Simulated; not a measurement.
# BSiH₃ (singlet): correlated methods under varied settings

Aim: run BSiH₃ (singlet) at one geometry under a spread of methods and options, and see what each costs and gives.

Program: an electronic-structure code, Gaussian basis. Level of theory: the settings change from run to run. These are calculated values, not measurements.

29 further runs of the same task are left out: 2 for a known fault of the program, 8 that didn't finish, 19 set aside as unsound or not needed.

### 1 The geometry

The geometry is a PBE0/def2-TZVP stationary point (not a proven minimum) of the parent state, kept for this charge and spin.

5 atoms, charge 0, spin multiplicity 1.

Atoms are counted from 1 here; the program's logs count them from 0.

Bond lengths: Si1–B2 1.879 Å, Si1–H3 1.491 Å, Si1–H4 1.482 Å, B2–H5 1.185 Å. Angles: B2–Si1–H3 128.9°, B2–Si1–H4 121.6°, H3–Si1–H4 109.4°, Si1–B2–H5 143.8°.

Coordinates:

```
Si    0.0000    0.0288    0.5110
B     0.0000   -0.1295   -1.3616
H     0.0000    1.2632    1.3466
H     0.0000   -1.1633    1.3922
H     0.0000    0.4879   -2.3735
```

### 2 BCCD on UHF/cc-pVDZ

Contents of in.yaml:

```yaml
crystal:
  periodic: [false, false, false]
  atoms:
    - {symbol: Si, position_ang: [0.000000, 0.028764, 0.511008]}
    - {symbol: B, position_ang: [0.000000, -0.129527, -1.361590]}
    - {symbol: H, position_ang: [0.000000, 1.263163, 1.346633]}
    - {symbol: H, position_ang: [0.000000, -1.163262, 1.392206]}
    - {symbol: H, position_ang: [0.000000, 0.487893, -2.373513]}
basis:
  gaussian: {orbitals: cc-pVDZ}
magnetization: {spin_polarized: true, initial_magnetization: 0}
correlation: {method: bccd, electrons: outside_noble_gas}
```

Run with:

```
dft run in.yaml --threads 1 --pin off --events-out ev --progress --plain --max-ram 2393MiB
```

Standard output, shortened:

```text
Functional definition: HF
  name "HF"
  cite "Fock, Z. Phys. 61, 126 (1930) doi:10.1007/BF01340294"
  parent pbe
[...]
446 factors; integrals over basis functions are off by at most 1.2e-3 eV
[...]
mean field -8578.10123125 eV, -315.2394058026 hartree, gradient 1.8e-6 eV, S^2 1.022805; 14 other end points of the search recorded, 0 dependent functions left out
determinant -8578.10123125 eV, -315.2394058026 hartree, with singles and doubles -8583.15770612 eV, -315.4252278268 hartree
determinant -8577.67915387 eV, -315.2238947449 hartree, with singles and doubles -8583.38827797 eV, -315.4337011858 hartree
determinant -8577.59613279 eV, -315.2208437765 hartree, with singles and doubles -8583.41971242 eV, -315.4348563807 hartree
determinant -8574.97728749 eV, -315.1246029868 hartree, with singles and doubles -8580.43613058 eV, -315.3252117702 hartree
determinant -8578.10123125 eV, -315.2394058026 hartree, with singles and doubles -8583.16258984 eV, -315.4254073002 hartree
determinant -8577.67915387 eV, -315.2238947449 hartree, with singles and doubles -8583.39834639 eV, -315.4340711934 hartree
determinant -8577.59613279 eV, -315.2208437765 hartree, with singles and doubles -8583.41972851 eV, -315.4348569718 hartree
6 core orbitals not correlated: weight in the atoms' cores, before any rotation towards them, 1.000 or more for the frozen orbitals, at most 0.000 for the correlated occupied ones
reference -8577.59613279 eV, -315.2208437765 hartree; 5, 5 occupied and 36, 36 virtual orbitals, 446 factors
second order -4.74548141 eV of doubles, -0.00000000 eV of singles
cycle   1  -5.81231729 eV  change    1.1e-2 eV  update   4.1e-3
[...]
cycle   7  -5.81211214 eV  change   -1.7e-6 eV  update   5.7e-6
Total energy: -8583.40824493 eV, -315.4344349581 hartree
```

Run time: 6 s. Hardware: 1 thread of Arm Neoverse V1, shared host.

From the report: ⟨S²⟩ of the determinant 0.000 (pure singlet: 0.00); correlation -5.8121 eV; largest double amplitude 0.16.

### 3 CCSD(T) on RHF/cc-pVDZ

in.yaml: that of step 2 with these lines changed.

```diff
@@ -10,3 +10,4 @@
   gaussian: {orbitals: cc-pVDZ}
-magnetization: {spin_polarized: true, initial_magnetization: 0}
-correlation: {method: bccd, electrons: outside_noble_gas}
+magnetization: {spin_polarized: false}
+correlation: {method: ccsd_t, electrons: outside_noble_gas}
+scf: {lower_state_search: off}
```

Same command.

Standard output, shortened:

```text
Functional definition: HF
  name "HF"
  cite "Fock, Z. Phys. 61, 126 (1930) doi:10.1007/BF01340294"
  parent pbe
[...]
446 factors; integrals over basis functions are off by at most 1.2e-3 eV
[...]
mean field -8577.59613279 eV, -315.2208437765 hartree, gradient 1.7e-6 eV, S^2 0.000000; 0 other end points of the search recorded, 0 dependent functions left out
6 core orbitals not correlated: weight in the atoms' cores, before any rotation towards them, 1.000 or more for the frozen orbitals, at most 0.000 for the correlated occupied ones
reference -8577.59613279 eV, -315.2208437765 hartree; 5, 5 occupied and 36, 36 virtual orbitals, 446 factors
second order -4.74548139 eV of doubles, -0.00000000 eV of singles
cycle   1  -5.47689704 eV  change   -7.3e-1 eV  update   7.9e-2
[...]
cycle  11  -5.82358757 eV  change   -3.3e-6 eV  update   6.0e-6
perturbative correction -0.21720976 eV, -0.0079823114 hartree
Total energy: -8583.63693012 eV, -315.4428389839 hartree
Checks for a lower state left out: stability, starts, cluster_reference, orbital_swaps, neighbouring_geometries, increment
```

Run time: 0.42 s. Hardware: 1 thread of Arm Neoverse V1, shared host.

From the report: correlation -6.0408 eV; T1 0.018; largest double amplitude 0.16.

### 4 CCSDT(Q) on RHF/STO-3G

in.yaml: that of step 3 with these lines changed.

```diff
@@ -9,5 +9,7 @@
 basis:
-  gaussian: {orbitals: cc-pVDZ}
+  gaussian: {orbitals: STO-3G}
 magnetization: {spin_polarized: false}
-correlation: {method: ccsd_t, electrons: outside_noble_gas}
+correlation: {method: ccsdt_q, electrons: all}
+accuracy: high
 scf: {lower_state_search: off}
+output: {forces: true}
```

Same command.

Standard output, shortened:

```text
Functional definition: HF
  name "HF"
  cite "Fock, Z. Phys. 61, 126 (1930) doi:10.1007/BF01340294"
  parent pbe
[...]
286 factors; integrals over basis functions are off by at most 1.1e-8 eV
[...]
mean field -8476.41899324 eV, -311.5026524785 hartree, gradient 2.2e-8 eV, S^2 0.000000; 0 other end points of the search recorded, 0 dependent functions left out; unrestricted orbitals would lower it
reference -8476.41899324 eV, -311.5026524785 hartree; 11, 11 occupied and 6, 6 virtual orbitals, 286 factors
second order -2.89196919 eV of doubles, -0.00000000 eV of singles
cycle   1  -3.53240781 eV  change   -6.4e-1 eV  update   9.0e-2
[...]
cycle  28  -4.06332898 eV  change   -2.0e-9 eV  update   2.4e-9
perturbative correction -0.00968586 eV, -0.0003559488 hartree
[...]
Total energy: -8480.49200808 eV, -311.6523330130 hartree
Atom 0 at     0.000000     0.028764     0.511008 Å, force     0.000000    -1.416624    -1.092283 eV/Å
Atom 1 at     0.000000    -0.129527    -1.361590 Å, force    -0.000000     2.412034     3.055347 eV/Å
Atom 2 at     0.000000     1.263163     1.346633 Å, force    -0.000000    -0.537857    -1.016328 eV/Å
Atom 3 at     0.000000    -1.163262     1.392206 Å, force     0.000000     0.633777    -0.553004 eV/Å
Atom 4 at     0.000000     0.487893    -2.373513 Å, force     0.000000    -1.091331    -0.393732 eV/Å
Dipole moment:     0.000000    -0.079003    -0.029381 e Å
Checks for a lower state left out: starts, cluster_reference, orbital_swaps, neighbouring_geometries, increment
```

Run time: 49 s. Hardware: 1 thread of Arm Neoverse V1, shared host; peak memory 0.85 GiB.

From the report: correlation -4.0730 eV; T1 0.006; largest double amplitude 0.29.

### 5 CCSDT(Q)/B on RHF/cc-pVDZ

in.yaml: that of step 4 with these lines changed.

```diff
@@ -9,7 +9,5 @@
 basis:
-  gaussian: {orbitals: STO-3G}
+  gaussian: {orbitals: cc-pVDZ}
 magnetization: {spin_polarized: false}
-correlation: {method: ccsdt_q, electrons: all}
-accuracy: high
-scf: {lower_state_search: off}
+correlation: {method: ccsdt_q_b, electrons: valence}
 output: {forces: true}
```

The command is unchanged.

Standard output, shortened:

```text
Functional definition: HF
  name "HF"
  cite "Fock, Z. Phys. 61, 126 (1930) doi:10.1007/BF01340294"
  parent pbe
[...]
878 factors; integrals over basis functions are off by at most 1.8e-7 eV
[...]
mean field -8577.59615724 eV, -315.2208446749 hartree, gradient 1.7e-6 eV, S^2 0.000000; 2 other end points of the search recorded, 0 dependent functions left out; unrestricted orbitals would lower it
[...]
determinant -8577.59615724 eV, -315.2208446749 hartree, with singles and doubles -8583.41958257 eV, -315.4348516088 hartree
determinant -8574.97730589 eV, -315.1246036632 hartree, with singles and doubles -8580.43412661 eV, -315.3251381257 hartree
6 core orbitals not correlated: weight in the atoms' cores, before any rotation towards them, 1.000 or more for the frozen orbitals, at most 0.000 for the correlated occupied ones
reference -8577.59615724 eV, -315.2208446749 hartree; 5, 5 occupied and 36, 36 virtual orbitals, 878 factors
second order -4.74551355 eV of doubles, -0.00000000 eV of singles
cycle   1  -5.47688542 eV  change   -7.3e-1 eV  update   9.0e-2
[...]
cycle  18  -6.07936231 eV  change   -1.1e-7 eV  update   7.4e-7
perturbative correction -0.01359556 eV, -0.0004996275 hartree
[...]
Total energy: -8583.68911510 eV, -315.4447567466 hartree
Atom 0 at     0.000000     0.028764     0.511008 Å, force     0.000000    -1.120989     0.124843 eV/Å
Atom 1 at     0.000000    -0.129527    -1.361590 Å, force     0.000000     1.757171     1.207059 eV/Å
Atom 2 at     0.000000     1.263163     1.346633 Å, force    -0.000000     0.213715    -0.463983 eV/Å
Atom 3 at     0.000000    -1.163262     1.392206 Å, force     0.000000    -0.138386     0.011612 eV/Å
Atom 4 at     0.000000     0.487893    -2.373513 Å, force    -0.000000    -0.711511    -0.879532 eV/Å
Dipole moment:     0.000000    -0.036462    -0.078086 e Å
```

It took 1.9 min on 1 thread of Arm Neoverse V1, shared host; peak memory 1.2 GiB.

From the report: correlation -6.0930 eV; T1 0.019; largest double amplitude 0.19.

### 6 All runs side by side

```csv
level,correlated,functions,energy (eV),time
BCCD on UHF/cc-pVDZ,outside noble gas,47,-8583.4082,6 s
CCSD(T) on RHF/cc-pVDZ,outside noble gas,47,-8583.6369,0.42 s
CCSDT(Q) on RHF/STO-3G,all,17,-8480.4920,49 s
CCSDT(Q)/B on RHF/cc-pVDZ,valence,47,-8583.6891,1.9 min
```

### 7 Results

```
quantity                               value
    runs                                   4
quickest      CCSD(T) on RHF/cc-pVDZ, 0.42 s
 slowest  CCSDT(Q)/B on RHF/cc-pVDZ, 1.9 min
```

What this shows: Total energies in different bases, with other cores or another treatment of relativity can't be set against each other. CCSDT(Q)/B on RHF/cc-pVDZ took 264 times as long as CCSD(T) on RHF/cc-pVDZ; the jobs differ in more than the method.
